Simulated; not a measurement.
# B₂H (doublet): the correlation ladder at scale of all distances = 0.882, 6-31G, part 2 of 3

Gaussian basis; 6-31G, core rule «outside noble gas», up to 2 orbitals frozen. The steps go on from the part before.

## (11) CCSDTQ on UHF

Contents of in.yaml:

```yaml
crystal:
  periodic: [false, false, false]
  atoms:
    - {symbol: B, position_ang: [0.000000, 0.000000, 0.101509]}
    - {symbol: B, position_ang: [0.000000, 0.000000, -1.241523]}
    - {symbol: H, position_ang: [0.000000, 0.000000, 1.140014]}
basis:
  gaussian: {orbitals: 6-31G}
magnetization: {spin_polarized: true, initial_magnetization: 1}
correlation: {method: ccsdtq, electrons: outside_noble_gas}
```

On the command line:

```bash
dft run in.yaml --threads 1 --pin off --events-out ev --progress --plain --max-ram 2393MiB
```

The program printed:

```text
Functional definition: HF
  name "HF"
  cite "Fock, Z. Phys. 61, 126 (1930) doi:10.1007/BF01340294"
  parent pbe
  exchange = exact_x
  correlation = 0
438 factors; integrals over basis functions are off by at most 1.3e-7 eV
mean field evaluation 1: about -1348.6229 eV, gradient 1.1e1 eV
mean field evaluation 2: about -1348.6345 eV, gradient 1.1e1 eV
mean field evaluation 4: about -1350.1003 eV, gradient 2.0e0 eV
mean field evaluation 8: about -1350.2195 eV, gradient 2.6e-1 eV
mean field evaluation 16: about -1350.2339 eV, gradient 2.2e-2 eV
mean field evaluation 32: about -1351.9914 eV, gradient 5.2e0 eV
mean field evaluation 64: about -1352.3930 eV, gradient 6.0e-4 eV
mean field evaluation 96: about -1350.7280 eV, gradient 1.1e1 eV
mean field evaluation 128: about -1351.5568 eV, gradient 3.6e-1 eV
mean field evaluation 160: about -1351.5571 eV, gradient 1.6e-5 eV
mean field evaluation 192: about -1352.3930 eV, gradient 5.1e-2 eV
mean field evaluation 224: about -1351.5194 eV, gradient 5.9e-1 eV
mean field evaluation 256: about -1351.5433 eV, gradient 5.6e-1 eV
mean field evaluation 288: about -1350.2339 eV, gradient 2.2e-2 eV
mean field evaluation 320: about -1350.0287 eV, gradient 5.6e-2 eV
mean field evaluation 352: about -1352.4513 eV, gradient 4.5e-2 eV
mean field evaluation 384: about -1351.5568 eV, gradient 8.1e-2 eV
mean field evaluation 416: about -1350.0255 eV, gradient 1.2e-1 eV
mean field evaluation 448: about -1352.4480 eV, gradient 1.7e-3 eV
mean field evaluation 480: about -1352.3930 eV, gradient 2.8e-3 eV
mean field evaluation 512: about -1350.0258 eV, gradient 1.1e-3 eV
mean field evaluation 544: about -1352.4480 eV, gradient 1.2e-2 eV
mean field evaluation 576: about -1350.2359 eV, gradient 6.7e-2 eV
mean field evaluation 608: about -1350.0258 eV, gradient 7.6e-4 eV
mean field -1352.44802033 eV, -49.7015480248 hartree, gradient 1.8e-6 eV, S^2 1.750912; 15 other end points of the search recorded, 0 dependent functions left out
determinant -1352.44802033 eV, -49.7015480248 hartree, with singles and doubles -1354.87526225 eV, -49.7907475201 hartree
determinant -1352.39304322 eV, -49.6995276534 hartree, with singles and doubles -1354.87756110 eV, -49.7908320013 hartree
determinant -1351.55709032 eV, -49.6688069510 hartree, with singles and doubles -1354.01122510 eV, -49.7589947406 hartree
determinant -1350.23390819 eV, -49.6201809045 hartree, with singles and doubles -1353.23126752 eV, -49.7303318284 hartree
determinant -1350.02575451 eV, -49.6125313980 hartree, with singles and doubles -1352.64447807 eV, -49.7087677136 hartree
determinant -1352.44802033 eV, -49.7015480248 hartree, with singles and doubles -1355.04353355 eV, -49.7969313765 hartree
determinant -1352.39304322 eV, -49.6995276534 hartree, with singles and doubles -1355.04266625 eV, -49.7968995038 hartree
determinant -1351.55709032 eV, -49.6688069510 hartree, with singles and doubles -1354.02213194 eV, -49.7593955597 hartree
determinant -1350.23390819 eV, -49.6201809045 hartree, with singles and doubles -1353.23721046 eV, -49.7305502272 hartree
determinant -1350.02575451 eV, -49.6125313980 hartree, with singles and doubles -1352.69644614 eV, -49.7106775052 hartree
2 core orbitals not correlated: weight in the atoms' cores, before any rotation towards them, 1.000 or more for the frozen orbitals, at most 0.000 for the correlated occupied ones
reference -1352.44802033 eV, -49.7015480248 hartree; 4, 3 occupied and 14, 15 virtual orbitals, 438 factors
second order -1.60419063 eV of doubles, -0.00000000 eV of singles
cycle   1  -1.97301981 eV  change   -3.7e-1 eV  update   6.1e-2
cycle   2  -2.23362014 eV  change   -2.6e-1 eV  update   4.1e-2
cycle   3  -2.30512101 eV  change   -7.2e-2 eV  update   3.2e-2
cycle   4  -2.32775257 eV  change   -2.3e-2 eV  update   3.1e-2
cycle   5  -2.30817372 eV  change    2.0e-2 eV  update   3.1e-2
cycle   6  -2.07408631 eV  change    2.3e-1 eV  update   3.1e-2
cycle   7  -1.68469517 eV  change    3.9e-1 eV  update   2.4e-2
cycle   8  -1.98494649 eV  change   -3.0e-1 eV  update   1.4e-2
cycle   9  -1.71871132 eV  change    2.7e-1 eV  update   1.9e-2
cycle  10  -1.78910297 eV  change   -7.0e-2 eV  update   6.1e-3
cycle  11  -1.64568148 eV  change    1.4e-1 eV  update   5.1e-3
cycle  12  -1.65637133 eV  change   -1.1e-2 eV  update   1.2e-2
cycle  13  -1.66818733 eV  change   -1.2e-2 eV  update   1.1e-2
cycle  14  -1.66467653 eV  change    3.5e-3 eV  update   9.4e-3
cycle  15  -1.71092189 eV  change   -4.6e-2 eV  update   9.7e-3
cycle  16  -1.70222396 eV  change    8.7e-3 eV  update   5.4e-3
cycle  17  -1.69203016 eV  change    1.0e-2 eV  update   6.2e-3
cycle  18  -1.75404461 eV  change   -6.2e-2 eV  update   7.0e-3
cycle  19  -1.75779211 eV  change   -3.7e-3 eV  update   3.2e-3
cycle  20  -1.75908461 eV  change   -1.3e-3 eV  update   3.1e-3
cycle  21  -1.75806104 eV  change    1.0e-3 eV  update   3.1e-3
cycle  22  -1.77721801 eV  change   -1.9e-2 eV  update   3.2e-3
cycle  23  -1.77805271 eV  change   -8.3e-4 eV  update   2.9e-3
cycle  24  -1.78672423 eV  change   -8.7e-3 eV  update   2.6e-3
cycle  25  -1.78051675 eV  change    6.2e-3 eV  update   3.0e-3
cycle  26  -1.78152367 eV  change   -1.0e-3 eV  update   1.2e-3
cycle  27  -1.78204195 eV  change   -5.2e-4 eV  update   1.1e-3
cycle  28  -1.78203651 eV  change    5.4e-6 eV  update   6.4e-4
cycle  29  -1.78241438 eV  change   -3.8e-4 eV  update   4.0e-4
cycle  30  -1.78269292 eV  change   -2.8e-4 eV  update   2.2e-4
cycle  31  -1.78260900 eV  change    8.4e-5 eV  update   9.5e-5
cycle  32  -1.78255731 eV  change    5.2e-5 eV  update   4.6e-5
cycle  33  -1.78258612 eV  change   -2.9e-5 eV  update   2.9e-5
cycle  34  -1.78261204 eV  change   -2.6e-5 eV  update   1.8e-5
cycle  35  -1.78262728 eV  change   -1.5e-5 eV  update   9.5e-6
cycle  36  -1.78262268 eV  change    4.6e-6 eV  update   5.9e-6
cycle  37  -1.78261705 eV  change    5.6e-6 eV  update   4.8e-6
cycle  38  -1.78261779 eV  change   -7.4e-7 eV  update   3.9e-6
cycle  39  -1.78261951 eV  change   -1.7e-6 eV  update   2.8e-6
cycle  40  -1.78262134 eV  change   -1.8e-6 eV  update   1.5e-6
cycle  41  -1.78262146 eV  change   -1.2e-7 eV  update   5.9e-7
cycle  42  -1.78262149 eV  change   -3.1e-8 eV  update   5.3e-7
cycle  43  -1.78262123 eV  change    2.6e-7 eV  update   4.5e-7
cycle  44  -1.78262092 eV  change    3.2e-7 eV  update   3.4e-7
cycle  45  -1.78262090 eV  change    1.9e-8 eV  update   2.5e-7
cycle  46  -1.78262073 eV  change    1.7e-7 eV  update   2.6e-7
cycle   1  -1.78262054 eV  update   2.3e-7
cycle   2  -1.78262037 eV  change    1.7e-7 eV  update   2.1e-7
cycle   3  -1.78262040 eV  change   -2.8e-8 eV  update   2.0e-7
cycle   4  -1.78262100 eV  change   -6.0e-7 eV  update   2.0e-7
cycle   5  -1.78262156 eV  change   -5.6e-7 eV  update   1.9e-7
cycle   6  -1.78262180 eV  change   -2.4e-7 eV  update   1.6e-7
cycle   7  -1.78262190 eV  change   -9.9e-8 eV  update   1.3e-7
cycle   8  -1.78262191 eV  change   -1.3e-8 eV  update   1.1e-7
cycle   9  -1.78262193 eV  change   -2.2e-8 eV  update   1.1e-7
cycle  10  -1.78262199 eV  change   -6.1e-8 eV  update   1.0e-7
cycle  11  -1.78262212 eV  change   -1.3e-7 eV  update   1.0e-7
cycle  12  -1.78262229 eV  change   -1.7e-7 eV  update   9.8e-8
the amplitudes ended above the screening CCSD energy; trying again from the screening CCSD amplitudes
cycle   1  -2.59551109 eV  change    2.1e-6 eV  update   7.2e-2
cycle   2  -2.64786084 eV  change   -5.2e-2 eV  update   3.7e-2
cycle   3  -2.59990476 eV  change    4.8e-2 eV  update   3.0e-2
cycle   4  -2.62591762 eV  change   -2.6e-2 eV  update   3.5e-2
cycle   5  -2.79495818 eV  change   -1.7e-1 eV  update   3.3e-2
cycle   6  -2.98074501 eV  change   -1.9e-1 eV  update   2.6e-2
cycle   7  -3.10640480 eV  change   -1.3e-1 eV  update   1.7e-2
cycle   8  -3.09994407 eV  change    6.5e-3 eV  update   6.3e-3
cycle   9  -3.16565310 eV  change   -6.6e-2 eV  update   4.5e-3
cycle  10  -3.13134445 eV  change    3.4e-2 eV  update   3.3e-3
cycle  11  -3.15729946 eV  change   -2.6e-2 eV  update   1.3e-3
cycle  12  -3.13854222 eV  change    1.9e-2 eV  update   1.9e-3
cycle  13  -3.14152605 eV  change   -3.0e-3 eV  update   5.5e-4
cycle  14  -3.14014935 eV  change    1.4e-3 eV  update   4.8e-4
cycle  15  -3.14024515 eV  change   -9.6e-5 eV  update   3.8e-4
cycle  16  -3.13994157 eV  change    3.0e-4 eV  update   2.5e-4
cycle  17  -3.14025312 eV  change   -3.1e-4 eV  update   1.5e-4
cycle  18  -3.14031995 eV  change   -6.7e-5 eV  update   7.7e-5
cycle  19  -3.14039395 eV  change   -7.4e-5 eV  update   3.9e-5
cycle  20  -3.14037923 eV  change    1.5e-5 eV  update   2.1e-5
cycle  21  -3.14036668 eV  change    1.3e-5 eV  update   1.2e-5
cycle  22  -3.14035473 eV  change    1.2e-5 eV  update   7.5e-6
cycle  23  -3.14035232 eV  change    2.4e-6 eV  update   3.6e-6
cycle  24  -3.14035229 eV  change    2.8e-8 eV  update   2.3e-6
cycle  25  -3.14035192 eV  change    3.6e-7 eV  update   1.4e-6
cycle  26  -3.14035126 eV  change    6.6e-7 eV  update   5.1e-7
cycle  27  -3.14035023 eV  change    1.0e-6 eV  update   4.5e-7
cycle  28  -3.14034960 eV  change    6.3e-7 eV  update   2.8e-7
cycle  29  -3.14034907 eV  change    5.3e-7 eV  update   2.4e-7
cycle  30  -3.14034910 eV  change   -3.0e-8 eV  update   2.3e-7
cycle  31  -3.14034889 eV  change    2.1e-7 eV  update   1.5e-7
cycle  32  -3.14034857 eV  change    3.2e-7 eV  update   1.9e-7
cycle  33  -3.14034844 eV  change    1.3e-7 eV  update   1.4e-7
cycle  34  -3.14034834 eV  change    1.0e-7 eV  update   1.3e-7
cycle   1  -3.14034837 eV  update   1.4e-7
cycle   2  -3.14034846 eV  change   -9.4e-8 eV  update   1.1e-7
cycle   3  -3.14034860 eV  change   -1.3e-7 eV  update   8.1e-8
WARN: the amplitudes ended 0.813 eV above the screening CCSD of this reference; a lower solution may exist
WARN: these amplitudes may be one of several solutions (largest doubles amplitude 0.98, level shift 0.00 eV)
Total energy: -1354.23064261 eV, -49.7670581856 hartree
```

Wall time 74 s (1 thread of Arm Neoverse V1, shared host).

From the report: ⟨S²⟩ of the determinant 1.751 (pure doublet: 0.75); correlation -1.7826 eV; T1 0.018; largest double amplitude 0.98. The determinant is far from a pure spin state, so its energy mixes those of several spin states (harmless only where they are near-degenerate, as at dissociation). The report flags that the cluster equations may have other roots.

## (12) CASSCF and MRCISD+Q, 3 electrons in 3 orbitals

Edit in.yaml of step 11 so:

```diff
@@ -8,3 +8,3 @@
   gaussian: {orbitals: 6-31G}
-magnetization: {spin_polarized: true, initial_magnetization: 1}
-correlation: {method: ccsdtq, electrons: outside_noble_gas}
+magnetization: {spin_polarized: false, initial_magnetization: 1}
+correlation: {method: fic_mrcisd_q, electrons: outside_noble_gas, active_space: {window: {electrons: 3, orbitals: 3}}}
```

The command is unchanged.

The program printed:

```text
Functional definition: HF
  name "HF"
  cite "Fock, Z. Phys. 61, 126 (1930) doi:10.1007/BF01340294"
  parent pbe
  exchange = exact_x
  correlation = 0
284 factors; integrals over basis functions are off by at most 1.6e-4 eV
mean field evaluation 1: about -1348.6210 eV, gradient 1.5e1 eV
mean field evaluation 2: about -1348.6322 eV, gradient 1.5e1 eV
mean field evaluation 4: about -1350.0909 eV, gradient 2.7e0 eV
mean field evaluation 8: about -1350.1916 eV, gradient 6.0e-4 eV
mean field evaluation 16: about -1350.7109 eV, gradient 1.7e0 eV
mean field evaluation 32: about -1350.9881 eV, gradient 4.7e0 eV
mean field evaluation 64: about -1349.9966 eV, gradient 2.0e-6 eV
mean field evaluation 96: about -1350.1978 eV, gradient 3.7e-2 eV
mean field evaluation 128: about -1350.1916 eV, gradient 1.2e-3 eV
mean field -1351.43439111 eV, -49.6642978380 hartree, gradient 1.9e-6 eV, S^2 0.750000; 14 other end points of the search recorded, 0 dependent functions left out
reference -1351.43439111 eV, -49.6642978380 hartree; 6, 5 occupied and 14, 15 virtual orbitals, 284 factors
state -1352.05831011 eV, -49.6872264384 hartree
contracted CI cycle   1: correlation 0.00000000 eV, 0.0000000000 hartree, residual 9.77e0 eV
contracted CI cycle   2: correlation -1.83674378 eV, -0.0674990888 hartree, residual 1.62e0 eV
contracted CI cycle   3: correlation -1.90352654 eV, -0.0699533101 hartree, residual 4.95e-1 eV
contracted CI cycle   4: correlation -1.91130865 eV, -0.0702392973 hartree, residual 2.17e-1 eV
contracted CI cycle   5: correlation -1.91356865 eV, -0.0703223506 hartree, residual 2.04e-1 eV
contracted CI cycle   6: correlation -1.91588286 eV, -0.0704073966 hartree, residual 2.08e-1 eV
contracted CI cycle   7: correlation -1.91840939 eV, -0.0705002446 hartree, residual 1.60e-1 eV
contracted CI cycle   8: correlation -1.91946667 eV, -0.0705390992 hartree, residual 8.74e-2 eV
contracted CI cycle   9: correlation -1.91968729 eV, -0.0705472066 hartree, residual 3.55e-2 eV
contracted CI cycle  10: correlation -1.91972258 eV, -0.0705485035 hartree, residual 1.33e-2 eV
contracted CI cycle  11: correlation -1.91972756 eV, -0.0705486868 hartree, residual 4.26e-3 eV
contracted CI cycle  12: correlation -1.91972802 eV, -0.0705487034 hartree, residual 1.28e-3 eV
contracted CI cycle  13: correlation -1.91972806 eV, -0.0705487048 hartree, residual 3.74e-4 eV
state -1352.05831011 eV, -49.6872264384 hartree; corrected -1354.08731949 eV, -49.7617911580 hartree
state -1352.01459249 eV, -49.6856198458 hartree
contracted CI cycle   1: correlation 0.00000000 eV, 0.0000000000 hartree, residual 1.00e1 eV
contracted CI cycle   2: correlation -1.93200038 eV, -0.0709997045 hartree, residual 1.56e0 eV
contracted CI cycle   3: correlation -2.01974347 eV, -0.0742242035 hartree, residual 6.86e-1 eV
contracted CI cycle   4: correlation -2.03471430 eV, -0.0747743715 hartree, residual 3.37e-1 eV
contracted CI cycle   5: correlation -2.03820483 eV, -0.0749026461 hartree, residual 1.41e-1 eV
contracted CI cycle   6: correlation -2.03883548 eV, -0.0749258220 hartree, residual 5.10e-2 eV
contracted CI cycle   7: correlation -2.03892314 eV, -0.0749290435 hartree, residual 1.94e-2 eV
contracted CI cycle   8: correlation -2.03893460 eV, -0.0749294645 hartree, residual 7.12e-3 eV
contracted CI cycle   9: correlation -2.03893609 eV, -0.0749295194 hartree, residual 2.60e-3 eV
contracted CI cycle  10: correlation -2.03893629 eV, -0.0749295264 hartree, residual 8.92e-4 eV
state -1352.01459249 eV, -49.6856198458 hartree; corrected -1354.17468492 eV, -49.7650017782 hartree
state -1352.01459249 eV, -49.6856198458 hartree; corrected -1354.17468492 eV, -49.7650017782 hartree
the orbitals are reached from a further start. From the first start the search ends at -1352.05831011 eV, -49.6872264384 hartree
WARN: the results are in doubt because another end's mean lies 0.044 eV lower, and its corrected mean 0.087 eV higher
Total energy: -1354.17468492 eV, -49.7650017782 hartree
In doubt: another end's mean lies 0.044 eV lower, and its corrected mean 0.087 eV higher
```

Wall time 0.69 s (1 thread of Arm Neoverse V1, shared host).

From the report: 5 determinants; active occupations 1.00, 1.00, 1.00. The program marks this result as in doubt; its last lines say why.

## (13) CASSCF and NEVPT2, 3 electrons in 3 orbitals

Edit in.yaml of step 12 so:

```diff
@@ -9,2 +9,2 @@
 magnetization: {spin_polarized: false, initial_magnetization: 1}
-correlation: {method: fic_mrcisd_q, electrons: outside_noble_gas, active_space: {window: {electrons: 3, orbitals: 3}}}
+correlation: {method: sc_nevpt2, electrons: outside_noble_gas, active_space: {window: {electrons: 3, orbitals: 3}}}
```

The command is unchanged.

The program printed, shortened:

```text
Functional definition: HF
  name "HF"
  cite "Fock, Z. Phys. 61, 126 (1930) doi:10.1007/BF01340294"
  parent pbe
[...]
284 factors; integrals over basis functions are off by at most 1.6e-4 eV
[...]
mean field -1351.43439111 eV, -49.6642978380 hartree, gradient 1.9e-6 eV, S^2 0.750000; 14 other end points of the search recorded, 0 dependent functions left out
reference -1351.43439111 eV, -49.6642978380 hartree; 6, 5 occupied and 14, 15 virtual orbitals, 284 factors
state -1352.05831011 eV, -49.6872264384 hartree
state -1352.05831011 eV, -49.6872264384 hartree; corrected -1353.54948877 eV, -49.7420262435 hartree
state -1352.01459249 eV, -49.6856198458 hartree
state -1352.01459249 eV, -49.6856198458 hartree; corrected -1353.53415051 eV, -49.7414625729 hartree
state -1352.05831011 eV, -49.6872264384 hartree; corrected -1353.54948877 eV, -49.7420262435 hartree
Total energy: -1353.54948877 eV, -49.7420262435 hartree
```

It took 0.45 s on 1 thread of Arm Neoverse V1, shared host.

From the report: 5 determinants; active occupations 1.92, 1.00, 0.08.

## (14) CASSCF and MRCISD+Q, 7 electrons in 9 orbitals

Edit in.yaml of step 13 so:

```diff
@@ -9,2 +9,2 @@
 magnetization: {spin_polarized: false, initial_magnetization: 1}
-correlation: {method: sc_nevpt2, electrons: outside_noble_gas, active_space: {window: {electrons: 3, orbitals: 3}}}
+correlation: {method: fic_mrcisd_q, electrons: outside_noble_gas, active_space: {window: {electrons: 7, orbitals: 9}, shells: [{species: B, l: s, shell: 2}, {species: B, l: p, shell: 2}, {species: H, l: s, shell: 1}]}}
```

Launched as before.

The program printed, shortened:

```text
Functional definition: HF
  name "HF"
  cite "Fock, Z. Phys. 61, 126 (1930) doi:10.1007/BF01340294"
  parent pbe
[...]
438 factors; integrals over basis functions are off by at most 1.3e-7 eV
[...]
mean field -1351.43439722 eV, -49.6642980626 hartree, gradient 1.9e-6 eV, S^2 0.750000; 12 other end points of the search recorded, 0 dependent functions left out
[...]
contracted CI cycle   5: correlation -0.72845726 eV, -0.0267703104 hartree, residual 1.46e-2 eV
contracted CI cycle   6: correlation -0.72846083 eV, -0.0267704417 hartree, residual 3.51e-3 eV
contracted CI cycle   7: correlation -0.72846101 eV, -0.0267704485 hartree, residual 8.92e-4 eV
state -1353.48458487 eV, -49.7396410691 hartree; corrected -1354.22553662 eV, -49.7668705439 hartree
Total energy: -1354.22553662 eV, -49.7668705439 hartree
Checks for a lower state left out: starts, orbital_swaps
```

Wall time 6.5 s (1 thread of Arm Neoverse V1, shared host); peak memory 0.32 GiB.

From the report: 2,640 determinants; active occupations 1.98, 1.98, 1.00, 0.97, 0.97, 0.04, 0.04, 0.02, 0.01.

## (15) CASSCF and MRCISD+Q(relaxed), 7 electrons in 9 orbitals

Contents of in.yaml:

```yaml
crystal:
  periodic: [false, false, false]
  atoms:
    - {symbol: B, position_ang: [0.000000, 0.000000, 0.101509]}
    - {symbol: B, position_ang: [0.000000, 0.000000, -1.241523]}
    - {symbol: H, position_ang: [0.000000, 0.000000, 1.140014]}
basis:
  gaussian: {orbitals: 6-31G}
magnetization: {spin_polarized: false, initial_magnetization: 1}
correlation: {method: fic_mrcisd_q_relaxed, electrons: outside_noble_gas, active_space: {window: {electrons: 7, orbitals: 9}, shells: [{species: B, l: s, shell: 2}, {species: B, l: p, shell: 2}, {species: H, l: s, shell: 1}]}}
```

Same command.

The program printed, shortened:

```text
Functional definition: HF
  name "HF"
  cite "Fock, Z. Phys. 61, 126 (1930) doi:10.1007/BF01340294"
  parent pbe
[...]
438 factors; integrals over basis functions are off by at most 1.3e-7 eV
[...]
mean field -1351.43439722 eV, -49.6642980626 hartree, gradient 1.9e-6 eV, S^2 0.750000; 12 other end points of the search recorded, 0 dependent functions left out
[...]
contracted CI cycle   8: correlation -0.73467683 eV, -0.0269988755 hartree, residual 3.51e-3 eV
contracted CI cycle   9: correlation -0.73467703 eV, -0.0269988829 hartree, residual 1.37e-3 eV
contracted CI cycle  10: correlation -0.73467706 eV, -0.0269988841 hartree, residual 4.84e-4 eV
state -1353.48458487 eV, -49.7396410691 hartree; corrected -1354.23211980 eV, -49.7671124711 hartree
Total energy: -1354.23211980 eV, -49.7671124711 hartree
Checks for a lower state left out: starts, orbital_swaps
```

Run time: 7.5 s. Hardware: 1 thread of Arm Neoverse V1, shared host; peak memory 0.32 GiB.

From the report: 2,640 determinants; active occupations 1.98, 1.98, 1.00, 0.97, 0.97, 0.04, 0.04, 0.02, 0.01.

## (16) CASSCF and NEVPT2, 7 electrons in 9 orbitals

Contents of in.yaml:

```yaml
crystal:
  periodic: [false, false, false]
  atoms:
    - {symbol: B, position_ang: [0.000000, 0.000000, 0.101509]}
    - {symbol: B, position_ang: [0.000000, 0.000000, -1.241523]}
    - {symbol: H, position_ang: [0.000000, 0.000000, 1.140014]}
basis:
  gaussian: {orbitals: 6-31G}
magnetization: {spin_polarized: false, initial_magnetization: 1}
correlation: {method: sc_nevpt2, electrons: outside_noble_gas, active_space: {window: {electrons: 7, orbitals: 9}, shells: [{species: B, l: s, shell: 2}, {species: B, l: p, shell: 2}, {species: H, l: s, shell: 1}]}}
```

Launched as before.

The program printed, shortened:

```text
Functional definition: HF
  name "HF"
  cite "Fock, Z. Phys. 61, 126 (1930) doi:10.1007/BF01340294"
  parent pbe
[...]
438 factors; integrals over basis functions are off by at most 1.3e-7 eV
[...]
mean field -1351.43439722 eV, -49.6642980626 hartree, gradient 1.9e-6 eV, S^2 0.750000; 12 other end points of the search recorded, 0 dependent functions left out
reference -1351.43439722 eV, -49.6642980626 hartree; 6, 5 occupied and 14, 15 virtual orbitals, 438 factors
state -1353.48458487 eV, -49.7396410691 hartree
state -1353.48458487 eV, -49.7396410691 hartree; corrected -1353.99132695 eV, -49.7582634969 hartree
Total energy: -1353.99132695 eV, -49.7582634969 hartree
Checks for a lower state left out: starts, orbital_swaps
```

Run time: 4 s. Hardware: 1 thread of Arm Neoverse V1, shared host.

From the report: 2,640 determinants; active occupations 1.98, 1.98, 1.00, 0.97, 0.97, 0.04, 0.04, 0.02, 0.01.

(Continued in part 3 of 3.)
